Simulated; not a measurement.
# AlSiH (singlet): from Hartree-Fock to the top rungs at distance Si1–Al2 = 9.137 Å, 6-31G, part 2 of 2

Gaussian basis; 6-31G, core rule «outside noble gas», up to 10 orbitals frozen.

### 11 CASSCF and NEVPT2, 8 electrons in 9 orbitals

in.yaml

```yaml
crystal:
  periodic: [false, false, false]
  atoms:
    - {symbol: Si, position_ang: [0.000000, -0.599494, 3.134632]}
    - {symbol: Al, position_ang: [0.000000, -0.322034, -5.998154]}
    - {symbol: H, position_ang: [0.000000, 0.921529, 2.863521]}
basis:
  gaussian: {orbitals: 6-31G}
correlation: {method: sc_nevpt2, electrons: outside_noble_gas, active_space: {window: {electrons: 8, orbitals: 9}, shells: [{species: Al, l: s, shell: 3}, {species: Al, l: p, shell: 3}, {species: H, l: s, shell: 1}, {species: Si, l: s, shell: 3}, {species: Si, l: p, shell: 3}]}}
```

Launch:

```sh
dft run in.yaml --threads 1 --pin off --events-out ev --progress --plain --max-ram 2393MiB
```

The log of the run, cut to the lines that bear on the results:

```text
Functional definition: HF
  name "HF"
  cite "Fock, Z. Phys. 61, 126 (1930) doi:10.1007/BF01340294"
  parent pbe
[...]
521 factors; integrals over basis functions are off by at most 3.4e-8 eV
[...]
mean field -14452.68824239 eV, -531.1264965238 hartree, gradient 2.7e-6 eV, S^2 0.000000; 15 other end points of the search recorded, 0 dependent functions left out; unrestricted orbitals would lower it
reference -14452.68824239 eV, -531.1264965238 hartree; 14, 14 occupied and 14, 14 virtual orbitals, 521 factors
state -14457.43447943 eV, -531.3009175181 hartree
state -14457.43447943 eV, -531.3009175181 hartree; corrected -14457.78336793 eV, -531.3137389340 hartree
Total energy: -14457.78336793 eV, -531.3137389340 hartree
Checks for a lower state left out: starts, orbital_swaps
```

Wall time 3.1 s (1 thread of Arm Neoverse V2, shared host).

From the report: 8,036 determinants; active occupations 1.97, 1.95, 1.91, 1.00, 1.00, 0.04, 0.04, 0.04, 0.03.

### 12 Full CI

in.yaml

```yaml
crystal:
  periodic: [false, false, false]
  atoms:
    - {symbol: Si, position_ang: [0.000000, -0.599494, 3.134632]}
    - {symbol: Al, position_ang: [0.000000, -0.322034, -5.998154]}
    - {symbol: H, position_ang: [0.000000, 0.921529, 2.863521]}
basis:
  gaussian: {orbitals: 6-31G}
correlation: {method: fci, electrons: outside_noble_gas}
```

The command is unchanged.

The log of the run, cut to the lines that bear on the results:

```text
Functional definition: HF
  name "HF"
  cite "Fock, Z. Phys. 61, 126 (1930) doi:10.1007/BF01340294"
  parent pbe
[...]
521 factors; integrals over basis functions are off by at most 3.4e-8 eV
[...]
mean field -14452.68824239 eV, -531.1264965238 hartree, gradient 2.7e-6 eV, S^2 0.000000; 15 other end points of the search recorded, 0 dependent functions left out; unrestricted orbitals would lower it
[...]
determinant -14452.68824239 eV, -531.1264965238 hartree, with singles and doubles -14457.03606892 eV, -531.2862762018 hartree
determinant -14452.66853531 eV, -531.1257723022 hartree, with singles and doubles -14457.02605583 eV, -531.2859082276 hartree
determinant -14452.63695377 eV, -531.1246117017 hartree, with singles and doubles -14457.01919096 eV, -531.2856559482 hartree
determinant -14452.63570888 eV, -531.1245659529 hartree, with singles and doubles -14457.01855196 eV, -531.2856324653 hartree
determinant -14452.68824239 eV, -531.1264965238 hartree, with singles and doubles -14457.83575743 eV, -531.3156642126 hartree
determinant -14452.66853531 eV, -531.1257723022 hartree, with singles and doubles -14457.83543422 eV, -531.3156523349 hartree
determinant -14452.63695377 eV, -531.1246117017 hartree, with singles and doubles -14457.83496008 eV, -531.3156349106 hartree
determinant -14452.63570888 eV, -531.1245659529 hartree, with singles and doubles -14457.83494496 eV, -531.3156343549 hartree
unrestricted determinant -14455.95449191 eV, -531.2465289797 hartree, S^2 1.0033
10 core orbitals not correlated: weight in the atoms' cores, before any rotation towards them, 1.000 or more for the frozen orbitals, at most 0.000 for the correlated occupied ones
reference -14452.68824239 eV, -531.1264965238 hartree; 4, 4 occupied and 14, 14 virtual orbitals, 521 factors
state -14457.99181955 eV, -531.3213993896 hartree
Total energy: -14457.99181955 eV, -531.3213993896 hartree
```

Run time: 43 s. Hardware: 1 thread of Arm Neoverse V2, shared host; peak memory 0.84 GiB.

From the report: 4,681,152 determinants, symmetry A''.

### 13 Full CI in the symmetry of the determinant

in.yaml: that of step 12 with these lines changed.

```diff
@@ -7,3 +7,3 @@
 basis:
-  gaussian: {orbitals: 6-31G}
+  gaussian: {orbitals: 6-31G, occupation: {up: {"A'": 12, "A''": 2}, down: {"A'": 12, "A''": 2}}}
 correlation: {method: fci, electrons: outside_noble_gas}
```

The command is unchanged.

The log of the run, cut to the lines that bear on the results:

```text
Functional definition: HF
  name "HF"
  cite "Fock, Z. Phys. 61, 126 (1930) doi:10.1007/BF01340294"
  parent pbe
[...]
the irreps are read with x along [0.000, 1.000, 0.000], y along [0.000, 0.000, 1.000] and z along [1.000, 0.000, 0.000] of the geometry given
521 factors; integrals over basis functions are off by at most 3.4e-8 eV
[...]
mean field -14452.68824239 eV, -531.1264965238 hartree, gradient 2.6e-6 eV, S^2 0.000000; 0 other end points of the search recorded, 0 dependent functions left out; unrestricted orbitals would lower it
[...]
unrestricted determinant -14455.95446413 eV, -531.2465279589 hartree, S^2 1.0033
10 core orbitals not correlated: weight in the atoms' cores, before any rotation towards them, 1.000 or more for the frozen orbitals, at most 0.000 for the correlated occupied ones
reference -14452.68824239 eV, -531.1264965238 hartree; 4, 4 occupied and 14, 14 virtual orbitals, 521 factors
state -14457.99026840 eV, -531.3213423860 hartree
Total energy: -14457.99026840 eV, -531.3213423860 hartree
```

Wall time 22 s (1 thread of Arm Neoverse V2, shared host); peak memory 0.72 GiB.

From the report: 4,682,448 determinants, symmetry A'.

### 14 How many determinants matter

Natural occupations of the FCI state about the gap (report; correlated orbitals 1 to 10): 1.967, 1.937, 1.906, 0.697, 0.697, 0.339, 0.338, 0.041, 0.037, 0.008. The count of effectively unpaired electrons, Σ n²(2 − n)², is 2.35; a single determinant of this spin has 0.

### 15 All levels against the top one

The yardstick is full CI for this spin, exact in this basis with these frozen cores. Rows without a time come out of other runs: HF, MP2 and CCSD of CCSD(T), CCSDT of CCSDT(Q), CASSCF and MRCISD of the multireference runs.

Differences are taken before rounding.

```
       method  energy from the lowest RHF (kJ/mol)  from FCI (kJ/mol)    time
          RHF                                  0.0             +511.7        
          UHF                               -315.1             +196.6        
         RMP2                               -446.5              +65.2        
         UMP2                               -438.0              +73.7        
         CISD                               -406.5             +105.2  0.69 s
        RCCSD                               -496.7              +15.1        
        UCCSD                               -510.1               +1.6        
     RCCSD(T)                               -525.6              -13.9   2.6 s
     UCCSD(T)                               -511.2               +0.5   6.5 s
       RCCSDT                               -511.3               +0.4        
    RCCSDT(Q)                               -511.1               +0.6   4.8 s
  CASSCF pair                               -313.2             +198.5        
  NEVPT2 pair                               -438.3              +73.5   1.5 s
  MRCISD pair                               -499.2              +12.5        
MRCISD+Q pair                               -515.8               -4.1   1.5 s
          FCI                               -511.7                  0    43 s
```

Among the levels timed on like hardware and quicker than the yardstick, those that no quicker one beats, quickest first: CISD (0.69 s, +105.2 kJ/mol); NEVPT2 pair (1.5 s, +73.5 kJ/mol); MRCISD+Q pair (1.5 s, -4.1 kJ/mol); RCCSDT(Q) (4.8 s, +0.6 kJ/mol); UCCSD(T) (6.5 s, +0.5 kJ/mol).

Left out of the table: CASSCF valence, NEVPT2 valence, MRCISD valence, MRCISD+Q valence (the active space lost an orbital or holds another state than full CI finds).

The program flags RCCSD(T), RCCSDT(Q) as in doubt (see the logs), so those rows may rest on another solution; read them beside their warnings.

### 16 Results

The summary covers parts 1 to 2.

| quantity | value |
| --- | --- |
| FCI from the RHF energy | -5.3036 eV |
| RMP2 from FCI | +65.2 kJ/mol |
| UMP2 from FCI | +73.7 kJ/mol |
| RCCSD from FCI | +15.1 kJ/mol |
| RCCSD(T) from FCI | -13.9 kJ/mol |
| UCCSD(T) from FCI | +0.5 kJ/mol |
| RCCSDT(Q) from FCI | +0.6 kJ/mol |
| NEVPT2 pair from FCI | +73.5 kJ/mol |
| MRCISD+Q pair from FCI | -4.1 kJ/mol |
| levels within 1 kcal/mol (43 meV) | UCCSD, UCCSD(T), RCCSDT, RCCSDT(Q), MRCISD+Q pair |
| T1 diagnostic | 0.089 |
| effectively unpaired electrons | 2.35 |

RCCSD(T) lands -13.9 kJ/mol from the yardstick (2.7 % of the correlation energy). CCSD(T) misses by -13.9 kJ/mol on the restricted determinant and by +0.5 kJ/mol on the unrestricted one; the two need not hold the same state or core. RCCSD(T), MRCISD+Q pair fall below full CI, which methods that aren't variational can do. With 2.3 effectively unpaired electrons against 0 the state is strongly multireference. Of the multireference levels listed MRCISD+Q pair comes nearest in total energy (-4.1 kJ/mol), which doesn't show that its space is the better one. These misses are within one basis, not against nature.

UCCSD(T) reaches 0.5 kJ/mol from the reference in 6.5 s, where FCI took 43 s; the quickest level in the cost chart, CISD, takes 0.69 s and misses by 105.2 kJ/mol.
